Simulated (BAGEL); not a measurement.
# HF/3-21G (density fitting with qzvpp-jkfit) run of CH2F2 (difluoromethane)

Aim: the energy change on altering one bond length of CH2F2 (difluoromethane) at HF/3-21G (density fitting with qzvpp-jkfit), from 2 runs. 

The results are computed with BAGEL 1.2.2.

16 further runs of the same task are left out: 16 set aside as unsound or not needed.

**Experimental background.**

NIST CCCBDB quotes, for the gas: dipole moment 1.97 D.

The runs below are set against these values where they give the same quantity.

## 1. Starting point

CH2F2: 5 atoms, total charge 0, spin state singlet. SMILES: `FCF`. Geometry: relaxed at PBE0-D4/def2-TZVP.

Bond lengths: F1–C2 1.351 Å, C2–F3 1.351 Å, C2–H4 1.093 Å, C2–H5 1.094 Å. Angles: F1–C2–F3 108.6°, F1–C2–H4 108.8°, F1–C2–H5 108.8°, F3–C2–H4 108.8°, F3–C2–H5 108.8°, H4–C2–H5 113.0°.

## 2. A single-point energy at HF/3-21G (density fitting with qzvpp-jkfit)

input.json

```json
{ "bagel": [

{
  "title": "molecule",
  "basis": "3-21g",
  "df_basis": "qzvpp-jkfit",
  "angstrom": true,
  "geometry": [
    { "atom": "F", "xyz": [      -1.073300,       0.191200,       0.698300 ] },
    { "atom": "C", "xyz": [       0.010100,      -0.016900,      -0.082300 ] },
    { "atom": "F", "xyz": [       1.090500,      -0.179200,       0.713200 ] },
    { "atom": "H", "xyz": [      -0.142700,      -0.932900,      -0.659500 ] },
    { "atom": "H", "xyz": [       0.165300,       0.864200,      -0.711100 ] }
  ]
},

{ "title": "hf", "charge": 0 },

{ "title": "print", "file": "orbitals.molden", "orbitals": true }

]}
```

The run is started by

```console
$ BAGEL_NUM_THREADS=1 BAGEL input.json > input.out
```

What it wrote:

```text
* using 1 threads per process

  ===============================================================
  ===============================================================

  *** Geometry ***

  { "atom" : "F", "xyz" : [     -2.028243,      0.361316,      1.319596 ] },
  { "atom" : "C", "xyz" : [      0.019086,     -0.031936,     -0.155524 ] },
  { "atom" : "F", "xyz" : [      2.060746,     -0.338639,      1.347753 ] },
  { "atom" : "H", "xyz" : [     -0.269664,     -1.762926,     -1.246274 ] },
  { "atom" : "H", "xyz" : [      0.312372,      1.633101,     -1.343784 ] },

  Number of auxiliary basis functions:      265

  Since a DF basis is specified, we compute 2- and 3-index integrals:
    o Being stored without compression. Storage requirement is 0.002 GB

  Number of basis functions:       31
  Number of electrons      :       26

    * METHOD: MOLECULE                             0.03

  *** RHF ***

  === Nuclear Repulsion ===
    77.4682105308

      * DIIS with orbital gradients will be used.

  === RHF iteration (3-21g) ===
      0       -236.49646245          0.03895813           0.00
      1       -236.57793985          0.02216600           0.00
      2       -236.60690431          0.00205333           0.00
      3       -236.60747473          0.00034428           0.00
      4       -236.60750018          0.00007140           0.00
      5       -236.60750118          0.00001104           0.00
      6       -236.60750120          0.00000236           0.00
      7       -236.60750120          0.00000034           0.00
      8       -236.60750120          0.00000006           0.00
      9       -236.60750120          0.00000002           0.00
     10       -236.60750120          0.00000000           0.00
    * SCF iteration converged.

    * Permanent dipole moment:
           (   -0.001771,     0.027367,     0.940564) a.u.

    * METHOD: HF                                   0.07

    * METHOD: PRINT                                0.00

  ===============================================================
```

Run time: 0.6 s. Hardware: 1 thread of AMD EPYC 9R14 (Zen 4), shared host; peak memory 0.08 GiB.

## 3. The distorted shape, same level

job.json

```json
{ "bagel": [

{
  "title": "molecule",
  "basis": "3-21g",
  "df_basis": "qzvpp-jkfit",
  "angstrom": "true",
  "geometry": [
    { "atom": "F", "xyz": [      -1.259544,      -0.866143,       1.452876 ] },
    { "atom": "C", "xyz": [      -0.176144,      -1.074243,       0.672276 ] },
    { "atom": "F", "xyz": [       0.904256,      -1.236543,       1.467776 ] },
    { "atom": "H", "xyz": [      -0.328944,      -1.990243,       0.095076 ] },
    { "atom": "H", "xyz": [       0.165300,       0.864200,      -0.711100 ] }
  ]
},

{ "title": "hf" },

{ "title": "print", "file": "orbitals.molden", "orbitals": "true" }

]}
```

The run is started by

```console
$ BAGEL_NUM_THREADS=1 BAGEL job.json > job.out
```

What it wrote:

```text
* using 1 threads per process

  ===============================================================
  ===============================================================

  *** Geometry ***

  { "atom" : "F", "xyz" : [     -2.380193,     -1.636773,      2.745538 ] },
  { "atom" : "C", "xyz" : [     -0.332864,     -2.030025,      1.270418 ] },
  { "atom" : "F", "xyz" : [      1.708796,     -2.336728,      2.773695 ] },
  { "atom" : "H", "xyz" : [     -0.621614,     -3.761014,      0.179668 ] },
  { "atom" : "H", "xyz" : [      0.312372,      1.633101,     -1.343784 ] },

  Number of auxiliary basis functions:      265

  Since a DF basis is specified, we compute 2- and 3-index integrals:
    o Being stored without compression. Storage requirement is 0.002 GB

  Number of basis functions:       31
  Number of electrons      :       26

    * METHOD: MOLECULE                             0.03

  *** RHF ***

  === Nuclear Repulsion ===
    74.0490949383

      * DIIS with orbital gradients will be used.

  === RHF iteration (3-21g) ===
      0       -236.25260766          0.04286786           0.00
      1       -236.33622845          0.02921634           0.00
      2       -236.39029994          0.00269377           0.00
      3       -236.39151890          0.00096117           0.00
      4       -236.39166509          0.00036108           0.00
      5       -236.39168921          0.00006909           0.00
      6       -236.39169028          0.00001138           0.00
      7       -236.39169031          0.00000282           0.00
      8       -236.39169031          0.00000088           0.00
      9       -236.39169031          0.00000043           0.00
     10       -236.39169031          0.00000009           0.00
     11       -236.39169031          0.00000004           0.00
     12       -236.39169031          0.00000001           0.00
    * SCF iteration converged.

    * Permanent dipole moment:
           (    0.090489,     0.549102,     0.513508) a.u.

    * METHOD: HF                                   0.07

    * METHOD: PRINT                                0.00

  ===============================================================
```

Run time: 0.56 s. Hardware: 1 thread of AMD EPYC 9R14 (Zen 4), shared host; peak memory 0.08 GiB.

## 4. Results

At HF/3-21G (density fitting with qzvpp-jkfit):

```
                                                         quantity          value
                                        first shape: total energy  -236.60750 Eh
                                       first shape: dipole moment         2.39 D
                                         first shape: HOMO energy      -14.18 eV
                                         first shape: LUMO energy        7.39 eV
                                       first shape: HOMO–LUMO gap       21.57 eV
                                    distorted shape: total energy  -236.39169 Eh
                                   distorted shape: dipole moment         1.92 D
                                     distorted shape: HOMO energy       -9.58 eV
                                     distorted shape: LUMO energy       -0.07 eV
                                   distorted shape: HOMO–LUMO gap        9.51 eV
energy change with the C2–H5 bond stretched from 1.094 to 2.406 Å       5.873 eV
```

What this shows: One bond (distorted shape) is far stretched, which a spin-restricted single reference describes badly; a broken-symmetry solution may lie lower. With the C2–H5 bond stretched from 1.094 to 2.406 Å the energy rises by 5.87 eV (567 kJ/mol). The first shape isn't relaxed at this level, so the change isn't measured from a minimum. A restricted reference can't describe the breaking bond well at this length. The measured dipole moment is 1.97 D (NIST CCCBDB); the computed value is 0.42 D (21 %) too high.
